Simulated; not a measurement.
In PBE (plane waves, PAW), CaS in the rock salt structure (Fm-3m) relaxes to a = 5.712 Å. Ca has 6 nearest neighbours from 2.86 Å (octahedral); S has 6 nearest neighbours from 2.86 Å (octahedral). Against the elements it lies at -2.17 eV/atom, with no fitted shifts.

It is gapped at this level: 2.38 eV (indirect). The valence maximum lies at Γ and the conduction minimum at X (3 equivalent valleys). HSE06 on the same cell gives 3.43 eV. Electrons at the band edge weigh 0.31, 0.31, 1.4 mₑ (principal values).

The bulk modulus is 57.0 GPa. The relaxed-ion elastic constants in GPa are C11 = 123, C12 = 23.9, C44 = 33.6. The elastic constants imply a Debye temperature near 451 K. Perturbation theory gives ε∞ = 4.99. Letting the ions move raises it to ε0 = 12.2. Born charges are Ca +2.37, S -2.37 e. The phonon dispersion is stable (no imaginary branch). Without the LO–TO term the highest mode at Γ lies at 26.6 meV. Bader charges are Ca +1.47, S -1.47 e.

Measured, for comparison: gap (eV) 4.43 [temperature not stated; as given in David Waroquiers, Aurélien Lherbier, Anna Miglio et al., Physical Review B (2013), arXiv:1302.6756] against 2.38; HSE06 3.43; a (Å) 5.689 [room temperature; as given in M J Lucero, T M Henderson, G E Scuseria, Journal of Physics Condensed Matter (2012), arXiv:1111.4515] against 5.712; B₀ (GPa) 64.0 [temperature not stated; as given in S. C. Rakesh Roshan, N. Yedukondalu, Rajmohan Muthaiah et al., ACS Applied Energy Materials (2021), arXiv:2110.13857] against 57.0. The calculation is for a static lattice.

Symmetry was held in the PBE relaxation. The references are the lowest solids computed at this level, not always the standard phases.

Potentials: the later of the program's two PAW sets.
